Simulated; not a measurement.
# C5H8 (singlet): SPW92, PBE, r2SCAN, PBE0, B3LYP, r2SCANh over a series of basis sets

Aim: see how these functionals change with the basis for C5H8 (singlet), beside the wave-function levels in the same sets.

The runs use an electronic-structure code, Gaussian basis; all electrons in the functionals.

Plan: SPW92, PBE, r2SCAN, PBE0, B3LYP, r2SCANh, at STO-3G; 6-31G; 6-31G*; cc-pVDZ; cc-pVTZ; cc-pVQZ (not every functional at every point).

21 further runs of the same task are left out: 3 that didn't finish, 18 set aside as unsound or not needed.

## Step 1: The system

The geometry is an MP2(full)/6-31G* stationary point (not a proven minimum).

13 atoms, charge 0, spin multiplicity 1.

Atoms are counted from 1 here; the program's logs count them from 0.

Bond lengths: C1–C2 1.477 Å, C1–C3 1.477 Å, C1–C4 1.477 Å, C1–C5 1.477 Å, C2–C3 1.524 Å, C2–H6 1.086 Å, C2–H7 1.086 Å, C3–H8 1.086 Å, C3–H9 1.086 Å, C4–C5 1.524 Å, C4–H10 1.086 Å, C4–H11 1.086 Å, C5–H12 1.086 Å, C5–H13 1.086 Å. Angles: C2–C1–C3 62.1°, C2–C1–C4 137.2°, C2–C1–C5 137.2°, C3–C1–C4 137.2°, C3–C1–C5 137.2°, C4–C1–C5 62.1°, C1–C2–C3 59.0°, C1–C2–H6 118.5°, C1–C2–H7 118.5°, C3–C2–H6 117.6°, C3–C2–H7 117.6°, H6–C2–H7 114.6°, C1–C3–C2 59.0°, C1–C3–H8 118.5°, C1–C3–H9 118.5°, C2–C3–H8 117.6°, C2–C3–H9 117.6°, H8–C3–H9 114.6° and more.

Geometry (Å):

```tsv
atom	x (Å)	y (Å)	z (Å)
C1	0.0000	0.0000	0.0000
C2	0.0000	0.7620	1.2658
C3	0.0000	-0.7620	1.2658
C4	0.7620	0.0000	-1.2658
C5	-0.7620	0.0000	-1.2658
H6	-0.9140	1.2651	1.5681
H7	0.9140	1.2651	1.5681
H8	-0.9140	-1.2651	1.5681
H9	0.9140	-1.2651	1.5681
H10	1.2651	-0.9140	-1.5681
H11	1.2651	0.9140	-1.5681
H12	-1.2651	-0.9140	-1.5681
H13	-1.2651	0.9140	-1.5681
```

No dispersion term is added. B3LYP takes the VWN-RPA correlation.

## Step 2: SPW92, cc-pVTZ

in.yaml

```yaml
crystal:
  periodic: [false, false, false]
  atoms:
    - {symbol: C, position_ang: [0.000000, 0.000000, 0.000000]}
    - {symbol: C, position_ang: [0.000000, 0.762014, 1.265752]}
    - {symbol: C, position_ang: [0.000000, -0.762014, 1.265752]}
    - {symbol: C, position_ang: [0.762014, 0.000000, -1.265752]}
    - {symbol: C, position_ang: [-0.762014, 0.000000, -1.265752]}
    - {symbol: H, position_ang: [-0.914023, 1.265075, 1.568090]}
    - {symbol: H, position_ang: [0.914023, 1.265075, 1.568090]}
    - {symbol: H, position_ang: [-0.914023, -1.265075, 1.568090]}
    - {symbol: H, position_ang: [0.914023, -1.265075, 1.568090]}
    - {symbol: H, position_ang: [1.265075, -0.914023, -1.568090]}
    - {symbol: H, position_ang: [1.265075, 0.914023, -1.568090]}
    - {symbol: H, position_ang: [-1.265075, -0.914023, -1.568090]}
    - {symbol: H, position_ang: [-1.265075, 0.914023, -1.568090]}
basis:
  gaussian: {orbitals: cc-pVTZ}
hamiltonian: {xc: {name: SPW92}}
```

The run is started by

```sh
dft run in.yaml --threads 5 --pin off --events-out ev --progress --plain --max-ram 130560MiB --backend cuda --devices 0, --max-vram 75GiB
```

The log of the run, shortened:

```text
Functional definition: SPW92
  name "SPW92"
  cite "Dirac, Proc. Camb. Phil. Soc. 26, 376 (1930) doi:10.1017/S0305004100016108"
  cite "Slater, Phys. Rev. 81, 385 (1951) doi:10.1103/PhysRev.81.385"
  cite "Perdew & Wang, Phys. Rev. B 45, 13244 (1992) doi:10.1103/PhysRevB.45.13244"
[...]
1300 factors; their error is unknown
[...]
mean field -5265.45647158 eV, -193.5019562758 hartree, gradient 5.2e-6 eV, S^2 0.000000; 0 other end points of the search recorded, 0 dependent functions left out
reference -5265.45650832 eV, -193.5019576260 hartree; 19, 19 occupied and 243, 243 virtual orbitals, 1300 factors
Total energy: -5265.45650832 eV, -193.5019576260 hartree
```

Run time: 3 s. Hardware: 1 × H100 with 5 threads of AMD EPYC 7R13, shared host; peak host memory 0.79 GiB.

## Step 3: SPW92, cc-pVQZ

Changes to in.yaml since step 2:

```diff
@@ -17,3 +17,3 @@
 basis:
-  gaussian: {orbitals: cc-pVTZ}
+  gaussian: {orbitals: cc-pVQZ}
 hamiltonian: {xc: {name: SPW92}}
```

Same command.

The log of the run, shortened:

```text
Functional definition: SPW92
  name "SPW92"
  cite "Dirac, Proc. Camb. Phil. Soc. 26, 376 (1930) doi:10.1017/S0305004100016108"
  cite "Slater, Phys. Rev. 81, 385 (1951) doi:10.1103/PhysRev.81.385"
  cite "Perdew & Wang, Phys. Rev. B 45, 13244 (1992) doi:10.1103/PhysRevB.45.13244"
[...]
1364 factors; their error is unknown
[...]
mean field -5265.82824598 eV, -193.5156187333 hartree, gradient 9.9e-6 eV, S^2 0.000000; 0 other end points of the search recorded, 0 dependent functions left out
reference -5265.82829347 eV, -193.5156204784 hartree; 19, 19 occupied and 496, 496 virtual orbitals, 1364 factors
Total energy: -5265.82829347 eV, -193.5156204784 hartree
```

Wall time 2.4 s (1 × H100 with 5 threads of AMD EPYC 7R13, shared host); peak host memory 1.1 GiB.

## Step 4: PBE, STO-3G

Changes to in.yaml since step 3:

```diff
@@ -17,3 +17,4 @@
 basis:
-  gaussian: {orbitals: cc-pVQZ}
-hamiltonian: {xc: {name: SPW92}}
+  gaussian: {orbitals: STO-3G}
+hamiltonian: {xc: {name: PBE}}
+output: {orbitals: {seedname: orbitals}}
```

The run is started by

```sh
dft run in.yaml --threads 1 --pin off --events-out ev --progress --plain --max-ram 3956MiB --backend cpu
```

The log of the run, shortened:

```text
Functional definition: PBE
  name "PBE"
  cite "Perdew, Burke & Ernzerhof, Phys. Rev. Lett. 77, 3865 (1996) doi:10.1103/PhysRevLett.77.3865"
  parent pbe
[...]
462 factors; integrals over basis functions are off by at most 2.9e-5 eV
[...]
mean field -5242.19991833 eV, -192.6472937078 hartree, gradient 8.0e-5 eV, S^2 0.000000; 0 other end points of the search recorded, 0 dependent functions left out
reference -5242.19994478 eV, -192.6472946798 hartree; 19, 19 occupied and 14, 14 virtual orbitals, 462 factors
Total energy: -5242.19994478 eV, -192.6472946798 hartree
```

Wall time 0.87 s (1 thread of AMD EPYC 7R13, shared host).

## Step 5: PBE, 6-31G

Changes to in.yaml since step 4:

```diff
@@ -17,3 +17,3 @@
 basis:
-  gaussian: {orbitals: STO-3G}
+  gaussian: {orbitals: 6-31G}
 hamiltonian: {xc: {name: PBE}}
```

Launched as before.

The log of the run, shortened:

```text
Functional definition: PBE
  name "PBE"
  cite "Perdew, Burke & Ernzerhof, Phys. Rev. Lett. 77, 3865 (1996) doi:10.1103/PhysRevLett.77.3865"
  parent pbe
[...]
891 factors; integrals over basis functions are off by at most 1.8e-4 eV
[...]
mean field -5304.84845063 eV, -194.9495848052 hartree, gradient 1.9e-5 eV, S^2 0.000000; 0 other end points of the search recorded, 0 dependent functions left out
reference -5304.84847179 eV, -194.9495855828 hartree; 19, 19 occupied and 42, 42 virtual orbitals, 891 factors
Total energy: -5304.84847179 eV, -194.9495855828 hartree
```

It took 1.3 s on 1 thread of AMD EPYC 7R13, shared host.

## Step 6: PBE, 6-31G*

Changes to in.yaml since step 5:

```diff
@@ -17,3 +17,3 @@
 basis:
-  gaussian: {orbitals: 6-31G}
+  gaussian: {orbitals: "6-31G*"}
 hamiltonian: {xc: {name: PBE}}
```

Launched as before.

The log of the run, shortened:

```text
Functional definition: PBE
  name "PBE"
  cite "Perdew, Burke & Ernzerhof, Phys. Rev. Lett. 77, 3865 (1996) doi:10.1103/PhysRevLett.77.3865"
  parent pbe
[...]
1179 factors; their error is unknown
[...]
mean field -5306.19741655 eV, -194.9991583883 hartree, gradient 4.2e-6 eV, S^2 0.000000; 0 other end points of the search recorded, 0 dependent functions left out
reference -5306.19743780 eV, -194.9991591693 hartree; 19, 19 occupied and 72, 72 virtual orbitals, 1179 factors
Total energy: -5306.19743780 eV, -194.9991591693 hartree
```

It took 1.6 s on 1 thread of AMD EPYC 7R13, shared host.

## Step 7: PBE, cc-pVDZ

Changes to in.yaml since step 6:

```diff
@@ -17,3 +17,3 @@
 basis:
-  gaussian: {orbitals: "6-31G*"}
+  gaussian: {orbitals: cc-pVDZ}
 hamiltonian: {xc: {name: PBE}}
```

The command is unchanged.

The log of the run, shortened:

```text
Functional definition: PBE
  name "PBE"
  cite "Perdew, Burke & Ernzerhof, Phys. Rev. Lett. 77, 3865 (1996) doi:10.1103/PhysRevLett.77.3865"
  parent pbe
[...]
1364 factors; their error is unknown
[...]
mean field -5306.42369311 eV, -195.0074738986 hartree, gradient 6.7e-6 eV, S^2 0.000000; 0 other end points of the search recorded, 0 dependent functions left out
reference -5306.42372570 eV, -195.0074750964 hartree; 19, 19 occupied and 91, 91 virtual orbitals, 1364 factors
Total energy: -5306.42372570 eV, -195.0074750964 hartree
```

Run time: 1.9 s. Hardware: 1 thread of AMD EPYC 7R13, shared host.

## Step 8: PBE, cc-pVTZ

Changes to in.yaml since step 7:

```diff
@@ -17,3 +17,3 @@
 basis:
-  gaussian: {orbitals: cc-pVDZ}
+  gaussian: {orbitals: cc-pVTZ}
 hamiltonian: {xc: {name: PBE}}
```

The run is started by

```sh
dft run in.yaml --threads 5 --pin off --events-out ev --progress --plain --max-ram 130560MiB --backend cuda --devices 0, --max-vram 75GiB
```

The log of the run, shortened:

```text
Functional definition: PBE
  name "PBE"
  cite "Perdew, Burke & Ernzerhof, Phys. Rev. Lett. 77, 3865 (1996) doi:10.1103/PhysRevLett.77.3865"
  parent pbe
[...]
1300 factors; their error is unknown
[...]
mean field -5308.10256275 eV, -195.0691712200 hartree, gradient 7.0e-6 eV, S^2 0.000000; 0 other end points of the search recorded, 0 dependent functions left out
reference -5308.10260354 eV, -195.0691727189 hartree; 19, 19 occupied and 243, 243 virtual orbitals, 1300 factors
Total energy: -5308.10260354 eV, -195.0691727189 hartree
```

Run time: 2.3 s. Hardware: 1 × H100 with 5 threads of AMD EPYC 7R13, shared host; peak host memory 0.81 GiB.

## Step 9: PBE, cc-pVQZ

Changes to in.yaml since step 8:

```diff
@@ -17,3 +17,3 @@
 basis:
-  gaussian: {orbitals: cc-pVTZ}
+  gaussian: {orbitals: cc-pVQZ}
 hamiltonian: {xc: {name: PBE}}
```

The command is unchanged.

The log of the run, shortened:

```text
Functional definition: PBE
  name "PBE"
  cite "Perdew, Burke & Ernzerhof, Phys. Rev. Lett. 77, 3865 (1996) doi:10.1103/PhysRevLett.77.3865"
  parent pbe
[...]
1364 factors; their error is unknown
[...]
mean field -5308.51842651 eV, -195.0844539312 hartree, gradient 3.5e-5 eV, S^2 0.000000; 0 other end points of the search recorded, 0 dependent functions left out
reference -5308.51847792 eV, -195.0844558205 hartree; 19, 19 occupied and 496, 496 virtual orbitals, 1364 factors
Total energy: -5308.51847792 eV, -195.0844558205 hartree
```

Run time: 2.4 s. Hardware: 1 × H100 with 5 threads of AMD EPYC 7R13, shared host; peak host memory 1.1 GiB.

## Step 10: r2SCAN, STO-3G

Changes to in.yaml since step 9:

```diff
@@ -17,4 +17,3 @@
 basis:
-  gaussian: {orbitals: cc-pVQZ}
-hamiltonian: {xc: {name: PBE}}
-output: {orbitals: {seedname: orbitals}}
+  gaussian: {orbitals: STO-3G}
+hamiltonian: {xc: {name: r2SCAN}}
```

The run is started by

```sh
dft run in.yaml --threads 1 --pin off --events-out ev --progress --plain --max-ram 3956MiB --backend cpu
```

The log of the run, shortened:

```text
Functional definition: r2SCAN
  name "r2SCAN"
  cite "Furness, Kaplan, Ning, Perdew & Sun, J. Phys. Chem. Lett. 11, 8208 (2020) doi:10.1021/acs.jpclett.0c02405"
  cite "Furness, Kaplan, Ning, Perdew & Sun, J. Phys. Chem. Lett. 11, 9248 (2020) doi:10.1021/acs.jpclett.0c03077"
  parent r2scan
[...]
462 factors; integrals over basis functions are off by at most 2.9e-5 eV
[...]
mean field -5246.56764597 eV, -192.8078047381 hartree, gradient 2.7e-5 eV, S^2 0.000000; 0 other end points of the search recorded, 0 dependent functions left out
reference -5246.56765244 eV, -192.8078049759 hartree; 19, 19 occupied and 14, 14 virtual orbitals, 462 factors
Total energy: -5246.56765244 eV, -192.8078049759 hartree
```

It took 1.5 s on 1 thread of AMD EPYC 7R13, shared host.

## Step 11: r2SCAN, 6-31G

Changes to in.yaml since step 10:

```diff
@@ -17,3 +17,3 @@
 basis:
-  gaussian: {orbitals: STO-3G}
+  gaussian: {orbitals: 6-31G}
 hamiltonian: {xc: {name: r2SCAN}}
```

The command is unchanged.

The log of the run, shortened:

```text
Functional definition: r2SCAN
  name "r2SCAN"
  cite "Furness, Kaplan, Ning, Perdew & Sun, J. Phys. Chem. Lett. 11, 8208 (2020) doi:10.1021/acs.jpclett.0c02405"
  cite "Furness, Kaplan, Ning, Perdew & Sun, J. Phys. Chem. Lett. 11, 9248 (2020) doi:10.1021/acs.jpclett.0c03077"
  parent r2scan
[...]
891 factors; integrals over basis functions are off by at most 1.8e-4 eV
[...]
mean field -5308.60770174 eV, -195.0877347354 hartree, gradient 2.2e-5 eV, S^2 0.000000; 0 other end points of the search recorded, 0 dependent functions left out
reference -5308.60770886 eV, -195.0877349971 hartree; 19, 19 occupied and 42, 42 virtual orbitals, 891 factors
Total energy: -5308.60770886 eV, -195.0877349971 hartree
```

It took 2.4 s on 1 thread of AMD EPYC 7R13, shared host.

## Step 12: r2SCAN, 6-31G*

Changes to in.yaml since step 11:

```diff
@@ -17,3 +17,3 @@
 basis:
-  gaussian: {orbitals: 6-31G}
+  gaussian: {orbitals: "6-31G*"}
 hamiltonian: {xc: {name: r2SCAN}}
```

Same command.

The log of the run, shortened:

```text
Functional definition: r2SCAN
  name "r2SCAN"
  cite "Furness, Kaplan, Ning, Perdew & Sun, J. Phys. Chem. Lett. 11, 8208 (2020) doi:10.1021/acs.jpclett.0c02405"
  cite "Furness, Kaplan, Ning, Perdew & Sun, J. Phys. Chem. Lett. 11, 9248 (2020) doi:10.1021/acs.jpclett.0c03077"
  parent r2scan
[...]
1179 factors; their error is unknown
[...]
mean field -5310.05376654 eV, -195.1408766367 hartree, gradient 3.1e-6 eV, S^2 0.000000; 0 other end points of the search recorded, 0 dependent functions left out
reference -5310.05377369 eV, -195.1408768995 hartree; 19, 19 occupied and 72, 72 virtual orbitals, 1179 factors
Total energy: -5310.05377369 eV, -195.1408768995 hartree
```

Wall time 3.1 s (1 thread of AMD EPYC 7R13, shared host).

## Step 13: r2SCAN, cc-pVDZ

Changes to in.yaml since step 12:

```diff
@@ -17,3 +17,3 @@
 basis:
-  gaussian: {orbitals: "6-31G*"}
+  gaussian: {orbitals: cc-pVDZ}
 hamiltonian: {xc: {name: r2SCAN}}
```

Same command.

The log of the run, shortened:

```text
Functional definition: r2SCAN
  name "r2SCAN"
  cite "Furness, Kaplan, Ning, Perdew & Sun, J. Phys. Chem. Lett. 11, 8208 (2020) doi:10.1021/acs.jpclett.0c02405"
  cite "Furness, Kaplan, Ning, Perdew & Sun, J. Phys. Chem. Lett. 11, 9248 (2020) doi:10.1021/acs.jpclett.0c03077"
  parent r2scan
[...]
1364 factors; their error is unknown
[...]
mean field -5310.53481757 eV, -195.1585549360 hartree, gradient 2.1e-6 eV, S^2 0.000000; 0 other end points of the search recorded, 0 dependent functions left out
reference -5310.53482791 eV, -195.1585553159 hartree; 19, 19 occupied and 91, 91 virtual orbitals, 1364 factors
Total energy: -5310.53482791 eV, -195.1585553159 hartree
```

Wall time 3.7 s (1 thread of AMD EPYC 7R13, shared host).

## Step 14: r2SCAN, cc-pVTZ

Changes to in.yaml since step 13:

```diff
@@ -17,3 +17,4 @@
 basis:
-  gaussian: {orbitals: cc-pVDZ}
+  gaussian: {orbitals: cc-pVTZ}
 hamiltonian: {xc: {name: r2SCAN}}
+output: {forces: true}
```

The run is started by

```sh
dft run in.yaml --threads 5 --pin off --events-out ev --progress --plain --max-ram 130560MiB --backend cuda --devices 0, --max-vram 75GiB
```

The log of the run, shortened:

```text
Functional definition: r2SCAN
  name "r2SCAN"
  cite "Furness, Kaplan, Ning, Perdew & Sun, J. Phys. Chem. Lett. 11, 8208 (2020) doi:10.1021/acs.jpclett.0c02405"
  cite "Furness, Kaplan, Ning, Perdew & Sun, J. Phys. Chem. Lett. 11, 9248 (2020) doi:10.1021/acs.jpclett.0c03077"
  parent r2scan
[...]
1300 factors; their error is unknown
[...]
Atom 9 at     1.265075    -0.914023    -1.568090 Å, force    -0.053611     0.058702     0.027072 eV/Å
Atom 10 at     1.265075     0.914023    -1.568090 Å, force    -0.053611    -0.058702     0.027072 eV/Å
Atom 11 at    -1.265075    -0.914023    -1.568090 Å, force     0.053611     0.058702     0.027072 eV/Å
Atom 12 at    -1.265075     0.914023    -1.568090 Å, force     0.053611    -0.058702     0.027072 eV/Å
Dipole moment:    -0.000000     0.000000    -0.000001 e Å
```

Wall time 2.7 s (1 × H100 with 5 threads of AMD EPYC 7R13, shared host); peak host memory 0.83 GiB.

## Step 15: r2SCAN, cc-pVQZ

Changes to in.yaml since step 14:

```diff
@@ -17,4 +17,3 @@
 basis:
-  gaussian: {orbitals: cc-pVTZ}
+  gaussian: {orbitals: cc-pVQZ}
 hamiltonian: {xc: {name: r2SCAN}}
-output: {forces: true}
```

Launched as before.

The log of the run, shortened:

```text
Functional definition: r2SCAN
  name "r2SCAN"
  cite "Furness, Kaplan, Ning, Perdew & Sun, J. Phys. Chem. Lett. 11, 8208 (2020) doi:10.1021/acs.jpclett.0c02405"
  cite "Furness, Kaplan, Ning, Perdew & Sun, J. Phys. Chem. Lett. 11, 9248 (2020) doi:10.1021/acs.jpclett.0c03077"
  parent r2scan
[...]
1364 factors; their error is unknown
[...]
mean field -5312.49144782 eV, -195.2304597715 hartree, gradient 3.6e-5 eV, S^2 0.000000; 0 other end points of the search recorded, 0 dependent functions left out
reference -5312.49146215 eV, -195.2304602979 hartree; 19, 19 occupied and 496, 496 virtual orbitals, 1364 factors
Total energy: -5312.49146215 eV, -195.2304602979 hartree
```

It took 2.6 s on 1 × H100 with 5 threads of AMD EPYC 7R13, shared host; peak host memory 1.1 GiB.

## Step 16: PBE0, STO-3G

Changes to in.yaml since step 15:

```diff
@@ -17,3 +17,4 @@
 basis:
-  gaussian: {orbitals: cc-pVQZ}
-hamiltonian: {xc: {name: r2SCAN}}
+  gaussian: {orbitals: STO-3G}
+hamiltonian: {xc: {name: PBE0}}
+output: {orbitals: {seedname: orbitals}}
```

The run is started by

```sh
dft run in.yaml --threads 1 --pin off --events-out ev --progress --plain --max-ram 3956MiB --backend cpu
```

The log of the run, shortened:

```text
Functional definition: PBE0
  name "PBE0"
  cite "Adamo & Barone, J. Chem. Phys. 110, 6158 (1999) doi:10.1063/1.478522"
  cite "Perdew, Burke & Ernzerhof, Phys. Rev. Lett. 77, 3865 (1996) doi:10.1103/PhysRevLett.77.3865"
  parent pbe
[...]
462 factors; integrals over basis functions are off by at most 2.9e-5 eV
[...]
mean field -5243.77124690 eV, -192.7050389677 hartree, gradient 2.2e-6 eV, S^2 0.000000; 0 other end points of the search recorded, 0 dependent functions left out
reference -5243.77126672 eV, -192.7050396961 hartree; 19, 19 occupied and 14, 14 virtual orbitals, 462 factors
Total energy: -5243.77126672 eV, -192.7050396961 hartree
```

Wall time 0.9 s (1 thread of AMD EPYC 7R13, shared host).

## Step 17: PBE0, 6-31G

Changes to in.yaml since step 16:

```diff
@@ -17,3 +17,3 @@
 basis:
-  gaussian: {orbitals: STO-3G}
+  gaussian: {orbitals: 6-31G}
 hamiltonian: {xc: {name: PBE0}}
```

Same command.

The log of the run, shortened:

```text
Functional definition: PBE0
  name "PBE0"
  cite "Adamo & Barone, J. Chem. Phys. 110, 6158 (1999) doi:10.1063/1.478522"
  cite "Perdew, Burke & Ernzerhof, Phys. Rev. Lett. 77, 3865 (1996) doi:10.1103/PhysRevLett.77.3865"
  parent pbe
[...]
891 factors; integrals over basis functions are off by at most 1.8e-4 eV
[...]
mean field -5305.67125707 eV, -194.9798223841 hartree, gradient 3.2e-5 eV, S^2 0.000000; 0 other end points of the search recorded, 0 dependent functions left out
reference -5305.67127289 eV, -194.9798229654 hartree; 19, 19 occupied and 42, 42 virtual orbitals, 891 factors
Total energy: -5305.67127289 eV, -194.9798229654 hartree
```

Run time: 1.6 s. Hardware: 1 thread of AMD EPYC 7R13, shared host.

## Step 18: PBE0, 6-31G*

Changes to in.yaml since step 17:

```diff
@@ -17,3 +17,3 @@
 basis:
-  gaussian: {orbitals: 6-31G}
+  gaussian: {orbitals: "6-31G*"}
 hamiltonian: {xc: {name: PBE0}}
```

The command is unchanged.

The log of the run, shortened:

```text
Functional definition: PBE0
  name "PBE0"
  cite "Adamo & Barone, J. Chem. Phys. 110, 6158 (1999) doi:10.1063/1.478522"
  cite "Perdew, Burke & Ernzerhof, Phys. Rev. Lett. 77, 3865 (1996) doi:10.1103/PhysRevLett.77.3865"
  parent pbe
[...]
1234 factors; their error is unknown
[...]
mean field -5307.19237727 eV, -195.0357225204 hartree, gradient 6.2e-5 eV, S^2 0.000000; 0 other end points of the search recorded, 0 dependent functions left out
reference -5307.19239309 eV, -195.0357231018 hartree; 19, 19 occupied and 72, 72 virtual orbitals, 1234 factors
Total energy: -5307.19239309 eV, -195.0357231018 hartree
```

Run time: 1.8 s. Hardware: 1 thread of AMD EPYC 7R13, shared host.

## Step 19: PBE0, cc-pVDZ

Changes to in.yaml since step 18:

```diff
@@ -17,3 +17,3 @@
 basis:
-  gaussian: {orbitals: "6-31G*"}
+  gaussian: {orbitals: cc-pVDZ}
 hamiltonian: {xc: {name: PBE0}}
```

The command is unchanged.

The log of the run, shortened:

```text
Functional definition: PBE0
  name "PBE0"
  cite "Adamo & Barone, J. Chem. Phys. 110, 6158 (1999) doi:10.1063/1.478522"
  cite "Perdew, Burke & Ernzerhof, Phys. Rev. Lett. 77, 3865 (1996) doi:10.1103/PhysRevLett.77.3865"
  parent pbe
[...]
1409 factors; their error is unknown
[...]
mean field -5307.47765538 eV, -195.0462062978 hartree, gradient 6.6e-5 eV, S^2 0.000000; 0 other end points of the search recorded, 0 dependent functions left out
reference -5307.47768198 eV, -195.0462072751 hartree; 19, 19 occupied and 91, 91 virtual orbitals, 1409 factors
Total energy: -5307.47768198 eV, -195.0462072751 hartree
```

Run time: 2.6 s. Hardware: 1 thread of AMD EPYC 7R13, shared host; peak memory 0.26 GiB.

(Continued in part 2 of 2.)
